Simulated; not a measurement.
**AlH3 (triplet): wave-function methods side by side at scale of all distances = 1.000, cc-pVDZ**

How much of the correlation energy of AlH3 (triplet) does each wave-function method recover here?

Method: cc-pVDZ, core rule «outside noble gas», up to 5 orbitals frozen; program: unnamed code, Gaussian basis.

Plan: UHF; CCSD(T) on ROHF; CCSD(T) on UHF; BCCD(T) on ROHF; CISD; CCSDT(Q) on ROHF; CCSDT(Q) on UHF; CASSCF and MRCISD+Q, 4 electrons in 4 orbitals; CASSCF and NEVPT2, 4 electrons in 4 orbitals; CASSCF and MRCISD+Q, 6 electrons in 7 orbitals; CASSCF and NEVPT2, 6 electrons in 7 orbitals; Full CI.

19 further runs of the same task are left out: 14 that didn't finish, 5 set aside as unsound or not needed.

**1. What is computed**

The geometry derives from a PBE0/def2-TZVP stationary point (not a proven minimum). All distances are scaled together.

4 atoms, charge 0, spin multiplicity 3.

Atoms are counted from 1 here; the program's logs count them from 0.

Bond lengths: Al1–H2 1.590 Å, Al1–H3 1.843 Å, Al1–H4 1.843 Å, H3–H4 0.841 Å. Angles: H2–Al1–H3 101.8°, H2–Al1–H4 101.8°, H3–Al1–H4 26.4°, Al1–H3–H4 76.8°, Al1–H4–H3 76.8°.

In the tables R marks a restricted open-shell determinant and U an unrestricted one; 'pair' is the active space of 4 electrons in 4 orbitals; 'valence' is the active space of 6 electrons in 7 orbitals; energies count from the table's Hartree-Fock row.

**2. UHF**

File in.yaml:

```yaml
crystal:
  periodic: [false, false, false]
  atoms:
    - {symbol: Al, position_ang: [0.000000, 0.074413, -0.095633]}
    - {symbol: H, position_ang: [0.000000, -1.372409, -0.753982]}
    - {symbol: H, position_ang: [0.420650, -0.309773, 1.656991]}
    - {symbol: H, position_ang: [-0.420650, -0.309773, 1.656991]}
basis:
  gaussian: {orbitals: cc-pVDZ}
magnetization: {spin_polarized: true, initial_magnetization: 2}
hamiltonian: {xc: hf}
output: {orbitals: {seedname: orbitals}}
```

Run with:

```
dft run in.yaml --threads 1 --pin off --events-out ev --progress --plain --max-ram 2393MiB
```

The log of the run:

```text
Functional definition: HF
  name "HF"
  cite "Fock, Z. Phys. 61, 126 (1930) doi:10.1007/BF01340294"
  parent pbe
  exchange = exact_x
  correlation = 0
310 factors; integrals over basis functions are off by at most 9.4e-4 eV
mean field evaluation 1: about -6626.0305 eV, gradient 7.2e0 eV
mean field evaluation 2: about -6626.0334 eV, gradient 7.2e0 eV
mean field evaluation 4: about -6626.9847 eV, gradient 9.1e-1 eV
mean field evaluation 8: about -6627.0230 eV, gradient 5.7e-3 eV
mean field -6627.02295445 eV, -243.5386016187 hartree, gradient 1.3e-5 eV, S^2 2.003501; 0 other end points of the search recorded, 0 dependent functions left out
reference -6627.02295445 eV, -243.5386016187 hartree; 9, 7 occupied and 24, 26 virtual orbitals, 310 factors
Total energy: -6627.02295445 eV, -243.5386016187 hartree
```

Wall time 0.15 s (1 thread of Arm Neoverse V1, shared host).

From the report: ⟨S²⟩ of the determinant 2.004 (pure triplet: 2.00).

**3. CCSD(T) on ROHF**

Edit in.yaml of step 2 so:

```diff
@@ -9,4 +9,4 @@
   gaussian: {orbitals: cc-pVDZ}
-magnetization: {spin_polarized: true, initial_magnetization: 2}
-hamiltonian: {xc: hf}
-output: {orbitals: {seedname: orbitals}}
+magnetization: {spin_polarized: false, initial_magnetization: 2}
+correlation: {method: ccsd_t, electrons: outside_noble_gas}
+output: {forces: true}
```

Same command.

The log of the run, shortened:

```text
Functional definition: HF
  name "HF"
  cite "Fock, Z. Phys. 61, 126 (1930) doi:10.1007/BF01340294"
  parent pbe
[...]
310 factors; integrals over basis functions are off by at most 9.4e-4 eV
[...]
mean field -6626.99554498 eV, -243.5375943391 hartree, gradient 3.2e-6 eV, S^2 2.000000; 1 other end points of the search recorded, 0 dependent functions left out
determinant -6626.99554498 eV, -243.5375943391 hartree, with singles and doubles -6629.50406208 eV, -243.6297806422 hartree
determinant -6623.91079479 eV, -243.4242318607 hartree, with singles and doubles -6626.40195687 eV, -243.5157803783 hartree
5 core orbitals not correlated: weight in the atoms' cores, before any rotation towards them, 1.000 or more for the frozen orbitals, at most 0.000 for the correlated occupied ones
reference -6626.99554498 eV, -243.5375943391 hartree; 4, 2 occupied and 24, 26 virtual orbitals, 310 factors
second order -1.88466637 eV of doubles, -0.01686941 eV of singles
cycle   1  -2.50866848 eV  change   -1.5e-4 eV  update   3.5e-4
[...]
cycle   7  -2.50879281 eV  change   -2.8e-6 eV  update   1.1e-6
perturbative correction -0.04353195 eV, -0.0015997698 hartree
[...]
Total energy: -6629.54786975 eV, -243.6313905442 hartree
Atom 0 at     0.000000     0.074413    -0.095633 Å, force    -0.000000     0.098395    -0.266654 eV/Å
Atom 1 at     0.000000    -1.372409    -0.753982 Å, force     0.000000    -0.033651    -0.010473 eV/Å
Atom 2 at     0.420650    -0.309773     1.656991 Å, force    -0.144901    -0.032372     0.138564 eV/Å
Atom 3 at    -0.420650    -0.309773     1.656991 Å, force     0.144901    -0.032372     0.138564 eV/Å
Dipole moment:     0.000000     0.084096     0.227315 e Å
```

Run time: 0.96 s. Hardware: 1 thread of Arm Neoverse V1, shared host.

From the report: correlation -2.5523 eV; T1 0.021; largest double amplitude 0.04.

**4. CCSD(T) on UHF**

Edit in.yaml of step 3 so:

```diff
@@ -9,3 +9,3 @@
   gaussian: {orbitals: cc-pVDZ}
-magnetization: {spin_polarized: false, initial_magnetization: 2}
+magnetization: {spin_polarized: true, initial_magnetization: 2}
 correlation: {method: ccsd_t, electrons: outside_noble_gas}
```

Launched as before.

The log of the run, shortened:

```text
Functional definition: HF
  name "HF"
  cite "Fock, Z. Phys. 61, 126 (1930) doi:10.1007/BF01340294"
  parent pbe
[...]
310 factors; integrals over basis functions are off by at most 9.4e-4 eV
[...]
mean field -6627.02295445 eV, -243.5386016187 hartree, gradient 9.4e-6 eV, S^2 2.003501; 1 other end points of the search recorded, 0 dependent functions left out
determinant -6627.02295445 eV, -243.5386016187 hartree, with singles and doubles -6629.50506185 eV, -243.6298173831 hartree
determinant -6623.93964296 eV, -243.4252920111 hartree, with singles and doubles -6626.40313527 eV, -243.5158236838 hartree
5 core orbitals not correlated: weight in the atoms' cores, before any rotation towards them, 1.000 or more for the frozen orbitals, at most 0.000 for the correlated occupied ones
reference -6627.02295445 eV, -243.5386016187 hartree; 4, 2 occupied and 24, 26 virtual orbitals, 310 factors
second order -1.87833276 eV of doubles, -0.00000000 eV of singles
cycle   1  -2.48224758 eV  change   -1.4e-4 eV  update   3.4e-4
[...]
cycle   7  -2.48236534 eV  change   -2.4e-6 eV  update   8.7e-7
perturbative correction -0.04295900 eV, -0.0015787143 hartree
[...]
Total energy: -6629.54827880 eV, -243.6314055767 hartree
Atom 0 at     0.000000     0.074413    -0.095633 Å, force     0.000000     0.098835    -0.266748 eV/Å
Atom 1 at     0.000000    -1.372409    -0.753982 Å, force     0.000000    -0.033978    -0.010521 eV/Å
Atom 2 at     0.420650    -0.309773     1.656991 Å, force    -0.144803    -0.032429     0.138635 eV/Å
Atom 3 at    -0.420650    -0.309773     1.656991 Å, force     0.144803    -0.032429     0.138635 eV/Å
Dipole moment:     0.000000     0.084149     0.227293 e Å
```

Wall time 0.93 s (1 thread of Arm Neoverse V1, shared host).

From the report: ⟨S²⟩ of the determinant 2.004 (pure triplet: 2.00); correlation -2.5253 eV; T1 0.016; largest double amplitude 0.04.

**5. BCCD(T) on ROHF**

Edit in.yaml of step 4 so:

```diff
@@ -9,4 +9,3 @@
   gaussian: {orbitals: cc-pVDZ}
-magnetization: {spin_polarized: true, initial_magnetization: 2}
-correlation: {method: ccsd_t, electrons: outside_noble_gas}
-output: {forces: true}
+magnetization: {spin_polarized: false, initial_magnetization: 2}
+correlation: {method: bccd_t, electrons: outside_noble_gas}
```

Launched as before.

The log of the run, shortened:

```text
Functional definition: HF
  name "HF"
  cite "Fock, Z. Phys. 61, 126 (1930) doi:10.1007/BF01340294"
  parent pbe
[...]
310 factors; integrals over basis functions are off by at most 9.4e-4 eV
[...]
mean field -6626.99554498 eV, -243.5375943391 hartree, gradient 3.2e-6 eV, S^2 2.000000; 1 other end points of the search recorded, 0 dependent functions left out
determinant -6626.99554498 eV, -243.5375943391 hartree, with singles and doubles -6629.50406208 eV, -243.6297806422 hartree
determinant -6623.91079479 eV, -243.4242318607 hartree, with singles and doubles -6626.40195687 eV, -243.5157803783 hartree
5 core orbitals not correlated: weight in the atoms' cores, before any rotation towards them, 1.000 or more for the frozen orbitals, at most 0.000 for the correlated occupied ones
reference -6626.99554498 eV, -243.5375943391 hartree; 4, 2 occupied and 24, 26 virtual orbitals, 310 factors
second order -1.88466637 eV of doubles, -0.01686941 eV of singles
cycle   1  -2.50899437 eV  change   -4.8e-4 eV  update   3.6e-3
[...]
cycle   8  -2.50773087 eV  change   -2.6e-6 eV  update   4.1e-6
perturbative correction -0.04466766 eV, -0.0016415062 hartree
Total energy: -6629.54794351 eV, -243.6313932551 hartree
```

It took 0.69 s on 1 thread of Arm Neoverse V1, shared host.

From the report: correlation -2.5524 eV; largest double amplitude 0.04.

**6. CISD**

Edit in.yaml of step 5 so:

```diff
@@ -10,2 +10,2 @@
 magnetization: {spin_polarized: false, initial_magnetization: 2}
-correlation: {method: bccd_t, electrons: outside_noble_gas}
+correlation: {active_space: {ras: {orbitals: [2, 2, 24], electrons: 6, max_holes: 2, max_particles: 2}, fixed_orbitals: true}}
```

Launched as before.

The log of the run:

```text
Functional definition: HF
  name "HF"
  cite "Fock, Z. Phys. 61, 126 (1930) doi:10.1007/BF01340294"
  parent pbe
  exchange = exact_x
  correlation = 0
310 factors; integrals over basis functions are off by at most 9.4e-4 eV
mean field evaluation 1: about -6626.0604 eV, gradient 8.4e0 eV
mean field evaluation 2: about -6626.0628 eV, gradient 8.4e0 eV
mean field evaluation 4: about -6626.9830 eV, gradient 7.0e-1 eV
mean field evaluation 8: about -6626.9955 eV, gradient 2.7e-3 eV
mean field -6626.99554498 eV, -243.5375943391 hartree, gradient 3.2e-6 eV, S^2 2.000000; 0 other end points of the search recorded, 0 dependent functions left out
reference -6626.99554498 eV, -243.5375943391 hartree; 9, 7 occupied and 24, 26 virtual orbitals, 310 factors
state -6629.43958600 eV, -243.6274111901 hartree
Total energy: -6629.43958600 eV, -243.6274111901 hartree
```

It took 0.48 s on 1 thread of Arm Neoverse V1, shared host.

From the report: 11,676 determinants.

**7. CCSDT(Q) on ROHF**

Edit in.yaml of step 6 so:

```diff
@@ -10,2 +10,2 @@
 magnetization: {spin_polarized: false, initial_magnetization: 2}
-correlation: {active_space: {ras: {orbitals: [2, 2, 24], electrons: 6, max_holes: 2, max_particles: 2}, fixed_orbitals: true}}
+correlation: {method: ccsdt_q, electrons: outside_noble_gas}
```

The command is unchanged.

The log of the run, shortened:

```text
Functional definition: HF
  name "HF"
  cite "Fock, Z. Phys. 61, 126 (1930) doi:10.1007/BF01340294"
  parent pbe
[...]
613 factors; integrals over basis functions are off by at most 1.9e-7 eV
[...]
mean field -6626.99558857 eV, -243.5375959412 hartree, gradient 3.2e-6 eV, S^2 2.000000; 1 other end points of the search recorded, 0 dependent functions left out
determinant -6626.99558857 eV, -243.5375959412 hartree, with singles and doubles -6629.50409361 eV, -243.6297818007 hartree
determinant -6623.91082376 eV, -243.4242329252 hartree, with singles and doubles -6626.40197471 eV, -243.5157810342 hartree
5 core orbitals not correlated: weight in the atoms' cores, before any rotation towards them, 1.000 or more for the frozen orbitals, at most 0.000 for the correlated occupied ones
reference -6626.99558857 eV, -243.5375959412 hartree; 4, 2 occupied and 24, 26 virtual orbitals, 613 factors
second order -1.88468424 eV of doubles, -0.01686946 eV of singles
cycle   1  -2.32428600 eV  change   -4.2e-1 eV  update   5.6e-2
[...]
cycle  14  -2.56782270 eV  change    5.8e-7 eV  update   2.8e-7
perturbative correction -0.00076930 eV, -0.0000282711 hartree
Total energy: -6629.56418057 eV, -243.6319899560 hartree
```

Wall time 3.1 s (1 thread of Arm Neoverse V1, shared host).

From the report: correlation -2.5686 eV; T1 0.022; largest double amplitude 0.04.

**8. CCSDT(Q) on UHF**

Edit in.yaml of step 7 so:

```diff
@@ -9,3 +9,3 @@
   gaussian: {orbitals: cc-pVDZ}
-magnetization: {spin_polarized: false, initial_magnetization: 2}
+magnetization: {spin_polarized: true, initial_magnetization: 2}
 correlation: {method: ccsdt_q, electrons: outside_noble_gas}
```

Launched as before.

The log of the run, shortened:

```text
Functional definition: HF
  name "HF"
  cite "Fock, Z. Phys. 61, 126 (1930) doi:10.1007/BF01340294"
  parent pbe
[...]
613 factors; integrals over basis functions are off by at most 1.9e-7 eV
[...]
mean field -6627.02299820 eV, -243.5386032264 hartree, gradient 9.6e-6 eV, S^2 2.003501; 1 other end points of the search recorded, 0 dependent functions left out
determinant -6627.02299820 eV, -243.5386032264 hartree, with singles and doubles -6629.50509373 eV, -243.6298185546 hartree
determinant -6623.93967204 eV, -243.4252930801 hartree, with singles and doubles -6626.40315273 eV, -243.5158243253 hartree
5 core orbitals not correlated: weight in the atoms' cores, before any rotation towards them, 1.000 or more for the frozen orbitals, at most 0.000 for the correlated occupied ones
reference -6627.02299820 eV, -243.5386032264 hartree; 4, 2 occupied and 24, 26 virtual orbitals, 613 factors
second order -1.87835033 eV of doubles, -0.00000000 eV of singles
cycle   1  -2.29909769 eV  change   -4.2e-1 eV  update   5.6e-2
[...]
cycle  14  -2.54081174 eV  change    6.6e-7 eV  update   2.9e-7
perturbative correction -0.00080541 eV, -0.0000295982 hartree
Total energy: -6629.56461535 eV, -243.6320059337 hartree
```

Run time: 2.9 s. Hardware: 1 thread of Arm Neoverse V1, shared host.

From the report: ⟨S²⟩ of the determinant 2.004 (pure triplet: 2.00); correlation -2.5416 eV; T1 0.018; largest double amplitude 0.04.

(Continued in part 2 of 2.)
